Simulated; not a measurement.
Computed properties of CeN

CeN:
```
CeN
1.0
    0.00000     2.49460     2.49460
    2.49460     0.00000     2.49460
    2.49460     2.49460     0.00000
Ce N
1 1
Direct
  0.00000   0.00000   0.00000
  0.50000   0.50000   0.50000
```

Space group Fm-3m (No. 225), rock salt; conventional cell a = 4.989 Å, b = 4.989 Å, c = 4.989 Å, α = 90.00°, β = 90.00°, γ = 90.00°.

Method: DFT-PBEsol with PAW potentials. Structure relaxed to zero pressure with the same functional. Other levels are named where they apply.

**Cell and energy**

```yaml
volume_per_atom: 15.52 Å³
density: 8.24 g/cm³
Formation energy from the elements (no fitted shifts): -1.55 eV/atom
```

**Electronic structure**

```yaml
electronic_character: metallic (no gap)
Density of states at the Fermi level: 1.4 states/eV per atom (mean over ±0.08 eV)
Gap with spin–orbit coupling: none (metallic)
```

**Magnetism**

```yaml
magnetic_order: non-magnetic (starting moments vanished)
```

**Mechanics**

```yaml
Bulk modulus (Birch–Murnaghan fit): 168 GPa
Pressure derivative B′: 4.4
Elastic constants (relaxed ions, GPa): C11 = 301, C12 = 98.5, C44 = 67.6
mechanical_stability: stable (all eigenvalues of C positive)
hill_bulk_and_shear_moduli: 166 and 79.5 GPa
Young's modulus: 206 GPa
Poisson's ratio: 0.29
debye_temperature_from_the_elastic_constants: 414 K
```

**Phonons**

```yaml
highest_zone_centre_frequency: 312 cm⁻¹
zone_centre_stability: no imaginary mode at Γ
```

Measured values beside these (the calculation is for a static lattice, so differences also hold thermal and zero-point effects unless the basis says static lattice):

| quantity | measured | PBEsol | basis and source |
|---|---|---|---|
| B₀ (GPa) | 135 | 168 | room temperature; sources disagree; as given in Morten B. Nielsen, Davide Ceresoli, Jens-Erik Jørgensen et al., Journal of Applied Physics (2017), arXiv:1701.04237 |
| ΔH_f (eV/atom) | -1.69 | -1.55 | room temperature; 298 K; as given in Amanda Wang, Ryan Kingsbury, Matthew McDermott et al., Scientific Reports (2021), doi:10.1038/s41598-021-94550-5 |

The workflow started from a Materials Project entry (that database holds measured and hypothetical structures alike); the Crystallography Open Database files this formula in space group No. 225, but the cells were not matched. Whether it is the stable phase at ambient conditions was not checked. The PBEsol relaxation kept the symmetry of its start. The workflow began spin-polarised and lost its moments. The 4f shell is in the valence. No Hubbard U is applied. As this level gives no gap, shear constants depend on the k-mesh and smearing (Fermi–Dirac, 0.1 eV here). As this level gives no gap, phonon frequencies hold no LO–TO term and depend on the k-mesh and smearing (Fermi–Dirac, 0.1 eV here). On the denser mesh and wider smearing of the elastic run this cell carries a stress of 0.7 GPa. The references are the lowest solids computed at this level, not always the standard phases (solids in place of the gases). Scalar-relativistic: spin–orbit coupling is off unless named, which matters more the heavier the elements.

Potentials: the later of the program's two PAW sets.
